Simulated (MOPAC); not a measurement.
Job for MOPAC: AM1 on CHN (SMILES C#N).

```
AM1 1SCF PRECISE CHARGE=0 THREADS=1
CHN

C      1.10801620 1    -0.16739859 1     1.03910764 1
N      0.22939679 1     0.01627081 1     1.74955533 1
H      1.92702125 1    -0.33863846 1     0.37684495 1
```

Output:

```
*******************************************************************************
 **                                                                           **
 **                              MOPAC v23.2.5                                **
 **                                                                           **
 *******************************************************************************
 ** MOPAC's Digital Object Identifier: https://doi.org/10.5281/zenodo.6511958 **
 **                                                                           **
 ** Please cite the open-source release paper for use of this MOPAC version:  **
 ** J. E. Moussa and J. J. P. Stewart (2026)                                  **
 ** MOPAC: An open-source semiempirical molecular orbital program             **
 ** J. Open Source Softw., 11(119), 8025, https://doi.org/10.21105/joss.08025 **
 *******************************************************************************

                              AM1 CALCULATION RESULTS

 *******************************************************************************
 *  AM1        - The AM1 Hamiltonian to be used
 *
 *
 *
 *                 CHARGE ON SYSTEM = 0
 *
 *
 *
 *  PRECISE    - TIGHTER CRITERIA TO BE USED
 *  1SCF       - DO 1 SCF AND THEN STOP
 *  THREADS=1  - MULTI-THREADING NOT USED
 *  T=         - A TIME OF 172800.0 SECONDS REQUESTED
 *  DUMP=N     - RESTART FILE WRITTEN EVERY 7200.0 SECONDS REQUESTED
 *******************************************************************************
AM1 1SCF PRECISE CHARGE=0 THREADS=1
 CHN

   ATOM   CHEMICAL          X               Y               Z
  NUMBER   SYMBOL      (ANGSTROMS)     (ANGSTROMS)     (ANGSTROMS)

     1       C          1.10801620  *  -0.16739859  *   1.03910764  *
     2       N          0.22939679  *   0.01627081  *   1.74955533  *
     3       H          1.92702125  *  -0.33863846  *   0.37684495  *



          CARTESIAN COORDINATES

    NO.       ATOM           X           Y           Z

     1         C          1.1080     -0.1674      1.0391
     2         N          0.2294      0.0163      1.7496
     3         H          1.9270     -0.3386      0.3768

  H: (AM1): M.J.S. DEWAR ET AL, J. AM. CHEM. SOC. 107 3902-3909 (1985)
  C: (AM1): M.J.S. DEWAR ET AL, J. AM. CHEM. SOC. 107 3902-3909 (1985)
  N: (AM1): M.J.S. DEWAR ET AL, J. AM. CHEM. SOC. 107 3902-3909 (1985)

           Empirical Formula: C H N  =     3 atoms



      MOLECULAR POINT GROUP   :   C*v


      RHF CALCULATION, NO. OF DOUBLY OCCUPIED LEVELS = 5


 -------------------------------------------------------------------------------
 AM1 1SCF PRECISE CHARGE=0 THREADS=1
 CHN



     1SCF WAS SPECIFIED, SO BFGS WAS NOT USED
     SCF FIELD WAS ACHIEVED


                              AM1 CALCULATION
                                                       MOPAC v23.2.5 Linux




          FINAL HEAT OF FORMATION =         31.39907 KCAL/MOL =     131.37372 KJ/MOL


          COSMO AREA              =         61.00 SQUARE ANGSTROMS
          COSMO VOLUME            =         43.37 CUBIC ANGSTROMS

          IONIZATION POTENTIAL    =         13.849382 EV
          HOMO LUMO ENERGIES (EV) =        -13.849  1.820
          NO. OF FILLED LEVELS    =          5
          MOLECULAR WEIGHT        =         27.0256         POINT GROUP:  C*v

          MOLECULAR DIMENSIONS (Angstroms)

            Atom       Atom       Distance
            H     3    N     2     2.21184
            C     1    N     2     0.00002
            H     3    C     1     0.00000


          SCF CALCULATIONS        =          1





   ATOM   CHEMICAL          X               Y               Z
  NUMBER   SYMBOL      (ANGSTROMS)     (ANGSTROMS)     (ANGSTROMS)

     1       C          1.10801620  *  -0.16739859  *   1.03910764  *
     2       N          0.22939679  *   0.01627081  *   1.74955533  *
     3       H          1.92702125  *  -0.33863846  *   0.37684495  *

                             CARTESIAN COORDINATES

   1    C        1.108016200    -0.167398590     1.039107640
   2    N        0.229396790     0.016270810     1.749555330
   3    H        1.927021250    -0.338638460     0.376844950


           Empirical Formula: C H N  =     3 atoms



      MOLECULAR POINT GROUP   :   C*v


                  EIGENVALUES
 -36.97031 -21.33365 -13.94426 -13.84938 -13.84938   1.82000   1.82000   3.07836
   6.45659


              NET ATOMIC CHARGES AND DIPOLE CONTRIBUTIONS

  ATOM NO.   TYPE          CHARGE      No. of ELECS.   s-Pop       p-Pop
    1          C          -0.188727        4.1887     1.31555     2.87317
    2          N          -0.046728        5.0467     1.81521     3.23151
    3          H           0.235455        0.7645     0.76455
 DIPOLE           X         Y         Z       TOTAL
 POINT-CHG.     1.123    -0.235    -0.908     1.464
 HYBRID         0.678    -0.142    -0.548     0.883
 SUM            1.801    -0.377    -1.456     2.347


          ATOMIC ORBITAL ELECTRON POPULATIONS

     Atom    s        px        py        pz
    1  C   1.31555   0.96388   0.95032   0.95897
    2  N   1.81521   1.09779   1.05237   1.08135
    3  H   0.76455

 **********************
 *                    *
 * JOB ENDED NORMALLY *
 *                    *
 **********************




 == MOPAC DONE ==
```

The run finished.

Cost: around 0.03 core-seconds (rough).
